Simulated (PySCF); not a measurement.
Zinc-blende AlAs: MP2 at its full settings (solid-adapted Gaussian bases up to quadruple zeta, correlation extrapolated in basis and k mesh, GTH-HF pseudopotentials) and at cheaper ones, in a cell of 2 atoms.

| level and setting | lattice constant a (Å) | bulk modulus B0 (GPa) |
|---|---|---|
| MP2 (PySCF) | 5.620 | 82.1 |
| MP2/6-31G* (2×2×2 k mesh) (PySCF) | 5.731 | 81.4 |
| MP2/GTH-DZVP (2×2×2 k mesh) (PySCF) | 5.714 | 75.5 |
| MP2/GTH-SZV (2×2×2 k mesh) (PySCF) | 5.869 | 63.7 |
| MP2/STO-3G (Γ point alone) (PySCF) | 5.909 | 111 |
| MP2/STO-3G (2×2×2 k mesh) (PySCF) | 5.547 | 146 |

Largest shifts from the full settings: lattice constant a +5.14 % (MP2/STO-3G (Γ point alone)), against a difference of -0.51 % of the full result from the reference 5.649 Å (measured, static lattice: zero-point anharmonic expansion removed; as tabulated in Mejia-Rodriguez and Trickey (2018), arXiv:1807.09216); bulk modulus +78 % (MP2/STO-3G (2×2×2 k mesh)), against a difference of +9.5 % of the full result from the reference 75 GPa (measured, 0 K value with the zero-point phonon effect removed; as tabulated in Mejia-Rodriguez and Trickey (2018), arXiv:1807.09216).

The full settings aren't shown to be converged themselves. The cheaper rows also treat the cores differently: 6-31G* and STO-3G are all-electron and non-relativistic, and the GTH bases use GTH-PADE pseudopotentials, so the shifts aren't due to basis and k mesh alone.

Run with cheap settings on purpose, which may leave them unconverged: MP2/6-31G* (2×2×2 k mesh), MP2/GTH-DZVP (2×2×2 k mesh), MP2/GTH-SZV (2×2×2 k mesh), MP2/STO-3G (2×2×2 k mesh), MP2/STO-3G (Γ point alone).
